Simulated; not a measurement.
AgI (wurtzite, P6_3mc), the unnamed program at the LDA level (PAW), all energies at zero smearing, with the estimated change up to a 700 eV cutoff added, with one set of potentials and settings (totals compare only within such a set). Cell of 4 atoms (2 Ag, 2 I): -29628.883 eV.

```
element                reference phase  E (eV/atom)
-------  -----------------------------  -----------
Ag       P6_3/mmc, 4 atoms in the cell   -7458.1984
I            Cmce, 4 atoms in the cell   -7355.9427
```

Formation energy per atom, worked out: (-29628.883 − 2×(-7458.1984) − 2×(-7355.9427))/4 = -0.150 eV/atom (-14 kJ per mol of atoms), at 0 K, without zero-point energy or fitted corrections.

Measured, for comparison: ΔH_f (eV/atom) -0.32 [room temperature; 298 K; as given in Amanda Wang, Ryan Kingsbury, Matthew McDermott et al., Scientific Reports (2021), doi:10.1038/s41598-021-94550-5] against -0.15. The calculation is for a static lattice.

The LDA relaxation kept the symmetry of its start; phonons on a q-mesh show no instability. No spin polarisation was allowed. The references are the lowest solids computed at this level, not always the standard phases. Spin–orbit coupling is left out wherever it is not named.

Potentials: the earlier of the program's two PAW sets. The files were generated under PBE; for other functionals the program regenerates the frozen cores, and for LDA and PBEsol the local potential too.
